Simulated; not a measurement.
## ZrNi: computed property card

ZrNi:
```cif
data_Ni4Zr4
_chemical_formula_sum 'Zr4 Ni4'
_space_group_name_H-M_alt 'Cmcm'
_space_group_IT_number 63
_space_group_name_Hall '-C 2c 2'
_cell_length_a 3.23093
_cell_length_b 9.78879
_cell_length_c 3.97459
_cell_angle_alpha 90.000
_cell_angle_beta 90.000
_cell_angle_gamma 90.000
loop_
_atom_site_label
_atom_site_type_symbol
_atom_site_symmetry_multiplicity
_atom_site_Wyckoff_symbol
_atom_site_fract_x
_atom_site_fract_y
_atom_site_fract_z
_atom_site_occupancy
Zr1 Zr 4 c 0.00000 0.36133 0.25000 1
Ni1 Ni 4 c 0.00000 0.08297 0.25000 1
```
(The calculation used a cell of 4 atoms; values per cell refer to that cell.)

Space group Cmcm (No. 63); conventional cell a = 3.2309 Å, b = 9.7888 Å, c = 3.9746 Å, α = β = γ = 90.00°.

Method: LDA (plane waves, PAW). Structure relaxed to zero pressure with the same functional. Other levels are named where they apply.

### Cell and energy

| Property | Value |
|---|---|
| Volume per atom | 15.71 Å³ |
| Density | 7.92 g/cm³ |
| Formation energy from the elements (no fitted shifts) | -0.49 eV/atom |

### Electronic structure

| Property | Result |
|---|---|
| Electronic character | metallic (no gap) |
| Density of states at the Fermi level | 0.64 states/eV per atom (mean over ±0.08 eV) |

### Mechanics

| Item | Result |
|---|---|
| Bulk modulus (Birch–Murnaghan fit) | 1600 kbar |
| Pressure derivative B′ | 4.0 |

### Phonons

| Property | Value |
|---|---|
| Highest zone-centre frequency | 226 cm^-1 |
| Zone-centre stability | no imaginary mode at Γ |

Measured values beside these (the calculation is for a static lattice, so differences also hold thermal and zero-point effects unless the basis says static lattice):

| quantity | measured | LDA | basis and source |
|---|---|---|---|
| ΔH_f (eV/atom) | -0.52 | -0.49 | room temperature; 298 K; as given in Amanda Wang, Ryan Kingsbury, Matthew McDermott et al., Scientific Reports (2021), doi:10.1038/s41598-021-94550-5 |

The workflow started from a Materials Project entry (that database holds measured and hypothetical structures alike); the Crystallography Open Database files this formula in space group No. 63, but the cells were not matched. Whether it is the stable phase at ambient conditions was not checked. The cell was relaxed with LDA under the symmetry of its start. No spin polarisation was allowed. As this level gives no gap, phonon frequencies hold no LO–TO term and depend on the k-mesh and smearing (Fermi–Dirac, 0.1 eV here). Axis ratios of metals converge slowly with the k-mesh, so a and c are less sure than the volume. The references are the lowest solids computed at this level, not always the standard phases. Spin–orbit coupling is left out wherever it is not named.

Potentials: the later of the program's two PAW sets.
